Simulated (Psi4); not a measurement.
# COF2 (carbonyl fluoride) at PBE/aug-cc-pVDZ

What is the vertical singlet–triplet gap of COF2 (carbonyl fluoride) at PBE/aug-cc-pVDZ? 

The calculation is run with Psi4 1.11.

2 further runs of the same task are left out: 2 set aside as unsound or not needed.

**The experiment to reproduce.**

NIST CCCBDB quotes, for the gas: dipole moment 0.95 D.

The runs below are set against these values where they give the same quantity.

**1. The structure to begin with**

COF2 has 4 atoms, charge 0, and is taken as a singlet. As SMILES, `O=C(F)F`. The coordinates come from a PBE0-D4/def2-TZVP relaxation.

Bond lengths: O1–C2 1.169 Å, C2–F3 1.309 Å, C2–F4 1.309 Å. Angles: O1–C2–F3 126.1°, O1–C2–F4 126.1°, F3–C2–F4 107.8°.

**2. Energy and gradient at PBE/aug-cc-pVDZ**

Contents of cf2o.dat:

```
memory 2200 MB

molecule {
  O
  C 1 r2
  F 2 r3 1 a3
  F 2 r4 1 a4 3 d4

  r2 = 1.16875
  r3 = 1.309074
  a3 = 126.07761
  r4 = 1.30907
  a4 = 126.07782
  d4 = -179.99993
  symmetry c1
}

set {
  basis aug-cc-pVDZ
  puream true
  e_convergence 1e-09
  d_convergence 1e-08
  scf_type pk
  dft_radial_points 99
  dft_spherical_points 590
}

result, w = gradient("pbe", return_wfn=True)
oeprop(w, "WIBERG_LOWDIN_INDICES", "QUADRUPOLE", "DIPOLE")
```

Launch:

```
$ psi4 -n 1 cf2o.dat cf2o.out
```

cf2o.out, shortened:

```text
[...]
  Running in c1 symmetry.
[...]
  Nuclear repulsion =  120.136421101656296
[...]
  Multiplicity = 1
[...]
  Nalpha       = 16
  Nbeta        = 16
[...]
    Number of basis functions: 92
[...]
   @RKS iter   1:  -312.57718164044581    8.25451e-04   7.69596e-03 ADIIS/DIIS
[...]
   @RKS iter  12:  -312.76150852686175   -6.82121e-13   9.31353e-10 DIIS
[...]
    Orbital Energies [Eh]
    ---------------------
    Doubly Occupied:
       1A    -24.364221     2A    -24.364210     3A    -18.822590
       4A    -10.148490     5A     -1.250826     6A     -1.179889
       7A     -1.035821     8A     -0.640943     9A     -0.576456
      10A     -0.528258    11A     -0.491974    12A     -0.428764
      13A     -0.423787    14A     -0.407062    15A     -0.363820
      16A     -0.312346
[...]
  @RKS Final Energy:  -312.76150852686175
   => Energetics <=
    Nuclear Repulsion Energy =            120.1364211016562962
    One-Electron Energy =                -670.4417383910215449
    Two-Electron Energy =                 272.1288803412721791
    DFT Exchange-Correlation Energy =     -34.5850715787687122
    Empirical Dispersion Energy =           0.0000000000000000
    VV10 Nonlocal Energy =                  0.0000000000000000
    Total Energy =                       -312.7615085268617463
[...]
  -Total Gradient:
     Atom            X                  Y                   Z
    ------   -----------------  -----------------  -----------------
       1       -0.000000065742    -0.000000135037     0.044587243637
       2        0.000000135738     0.000002311772    -0.009145172210
       3       -0.000000049912     0.024178492887    -0.017719202817
       4       -0.000000020368    -0.024180681055    -0.017720798546
[...]
 Multipole Moments:
 ------------------------------------------------------------------------------------
     Multipole            Electronic (a.u.)      Nuclear  (a.u.)        Total (a.u.)
 ------------------------------------------------------------------------------------
 L = 1.  Multiply by 2.5417464519 to convert [e a0] to [Debye]
 Dipole X            :         -0.0000003            0.0000005            0.0000002
 Dipole Y            :          0.0000051            0.0000024            0.0000075
 Dipole Z            :          1.5877718           -1.1578537            0.4299181
 Magnitude           :                                                    0.4299181
 L = 2.  Multiply by 1.3450342976 to convert [e a0^2] to [Debye ang]
 Quadrupole XX       :        -14.1515217            0.0000000          -14.1515217
 Quadrupole XY       :          0.0000449           -0.0000440            0.0000010
[...]
```

Wall time 39 s (1 thread of Intel Xeon at 2.50GHz (Skylake/Cascade Lake), shared host); peak memory 0.94 GiB.

**3. The triplet: a single-point energy at UPBE/aug-cc-pVDZ**

Contents of calc.inp:

```
memory 2200 mb

molecule {
  0 3
  O     -1.242660    -0.157400     0.153910
  C     -0.091830    -0.011630     0.011370
  F      0.845490    -0.826670     0.424670
  F      0.488990     0.995700    -0.589960
  symmetry c1
}

set {
  basis aug-cc-pVDZ
  reference uks
  puream true
  e_convergence 1e-09
  d_convergence 1e-08
  scf_type pk
  dft_radial_points 99
  dft_spherical_points 590
  maxiter 100
}

E, wfn = energy("pbe", return_wfn=True)
oeprop(wfn, "WIBERG_LOWDIN_INDICES", "QUADRUPOLE", "MULLIKEN_CHARGES")
print_variables()
```

Launch:

```
$ psi4 -n 1 calc.inp calc.out
```

calc.out, shortened:

```text
[...]
  Running in c1 symmetry.
[...]
  Nuclear repulsion =  120.136422940772235
[...]
  Multiplicity = 3
[...]
  Nalpha       = 17
  Nbeta        = 15
[...]
    Number of basis functions: 92
[...]
   @UKS iter   1:  -312.23389899019082    3.44108e-01   8.22343e-03 DIIS/ADIIS
[...]
   @UKS iter  13:  -312.51403764267945   -9.66338e-13   2.46611e-09 DIIS
[...]
   @S^2 Observed:                2.003706522E+00
[...]
  @UKS Final Energy:  -312.51403764267945
   => Energetics <=
    Nuclear Repulsion Energy =            120.1364229407722348
    One-Electron Energy =                -670.3155924824941394
    Two-Electron Energy =                 272.2879402342584854
    DFT Exchange-Correlation Energy =     -34.6228083352160709
    Empirical Dispersion Energy =           0.0000000000000000
    VV10 Nonlocal Energy =                  0.0000000000000000
    Total Energy =                       -312.5140376426794546
[...]
 Multipole Moments:
 ------------------------------------------------------------------------------------
     Multipole            Electronic (a.u.)      Nuclear  (a.u.)        Total (a.u.)
 ------------------------------------------------------------------------------------
 L = 1.  Multiply by 2.5417464519 to convert [e a0] to [Debye]
 Dipole X            :          1.1312228           -1.1401014           -0.0088786
 Dipole Y            :          0.1432897           -0.1444089           -0.0011192
 Dipole Z            :         -0.1401117            0.1412094            0.0010977
 Magnitude           :                                                    0.0090159
 L = 2.  Multiply by 1.3450342976 to convert [e a0^2] to [Debye ang]
 Quadrupole XX       :        -90.7472682           74.7397707          -16.0074975
 Quadrupole XY       :          1.1426157           -1.2320205           -0.0894048
[...]
  Mulliken Charges: (a.u.)
   Center  Symbol    Alpha    Beta     Spin     Total
       1     O     4.54794  3.58618  0.96176 -0.13413
       2     C     3.04541  2.27300  0.77241  0.68159
       3     F     4.70332  4.57041  0.13292 -0.27373
       4     F     4.70332  4.57041  0.13292 -0.27373
   Total alpha = 17.00000, Total beta = 15.00000, Total charge =  0.00000
  Wiberg Bond Indices using Orthogonal Lowdin Orbitals:
  Total Bond Index:
  Irrep: 1 Size: 4 x 4
[...]
```

Run time: 38 s. Hardware: 1 thread of Intel Xeon at 2.50GHz (Skylake/Cascade Lake), shared host; peak memory 0.94 GiB.

**4. Results**

Level: PBE/aug-cc-pVDZ.

| quantity | value |
| --- | --- |
| singlet: total energy | -312.76151 Eh |
| singlet: dipole moment | 1.09 D |
| singlet: HOMO energy | -8.50 eV |
| singlet: LUMO energy | -1.74 eV |
| singlet: HOMO–LUMO gap | 6.76 eV |
| singlet: largest force on an atom | 2.293 eV/Å |
| triplet: total energy | -312.51404 Eh |
| triplet: dipole moment | 0.02 D |
| triplet: HOMO energy (highest over α and β) | -1.91 eV |
| triplet: ⟨S²⟩ | 2.004 |
| vertical energy of the triplet above the singlet | 6.734 eV |

What this shows: At this shape the triplet lies 6.73 eV (650 kJ/mol) above the singlet. The largest force (singlet) is 2.29 eV/Å: the shape isn't a stationary point for this species at this level. At PBE/aug-cc-pVDZ: Experiment gives 0.95 D for the dipole moment (NIST CCCBDB), so the computed value is 0.14 D (15 %) too high.
